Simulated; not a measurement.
With PBEsol (plane waves, PAW), Rb in the bcc (W type) structure (Im-3m) relaxes to a = 5.573 Å.

Electronic character: metallic (no gap).

An equation-of-state fit gives a bulk modulus of 2.9 GPa. The relaxed-ion elastic constants in GPa are C11 = 3.2, C12 = 2.7, C44 = 2.1. The elastic constants imply a Debye temperature near 57.2 K.

Measured, for comparison: a (Å) 5.576 [static lattice; 0 K; as given in Gábor I. Csonka, John P. Perdew, Adrienn Ruzsinszky et al., Physical Review B (2009), arXiv:0903.4037] against 5.573; B₀ (GPa) 2.9 [static lattice; 0 K; sources disagree; as given in H. Levämäki, M. P. J. Punkkinen, K. Kokko et al., Physical Review B (2014), arXiv:1402.3671] against 2.9; C11 (GPa) 3.4 [temperature not stated; as given in arXiv:1601.06701] against 3.2. The calculation is for a static lattice.

The cell was relaxed with PBEsol under the symmetry of its start. As this level gives no gap, shear constants depend on the k-mesh and smearing (Fermi–Dirac, 0.1 eV here). Spin–orbit coupling is left out wherever it is not named.

Potentials: the later of the program's two PAW sets.
